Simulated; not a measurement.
Results of rVV10 (PAW) for 1T (CdI2-type) ZrS2.

Run with plane-wave cutoff 500 eV, 12×12×6 k mesh (along the axes of the cell as run), gaussian smearing 0.02 eV, scalar-relativistic PAW data made under PBE.

Computed at the level's own relaxed cell.

### Question
Predict the volume per atom, lattice parameter a and lattice parameter c.

### Answer

volume per atom: 23.08 Å³/atom
lattice parameter a: 3.702 Å
lattice parameter c: 5.832 Å

Measured, for comparison: lattice constant a 3.662 Å (temperature not stated, no zero-point or thermal correction; as tabulated in Björkman (2014), arXiv:1406.2436); lattice parameter c 5.805 Å (temperature not stated, zero-point anharmonic expansion removed (computed with revB86b-DF2); no thermal correction; as tabulated in Björkman (2014), arXiv:1406.2436). Computed (rounded) less measured: lattice constant a +1.1 %, lattice parameter c +0.5 %.

Static lattice: no zero-point or thermal effects.

The result took about 40 core-seconds (a rough figure).
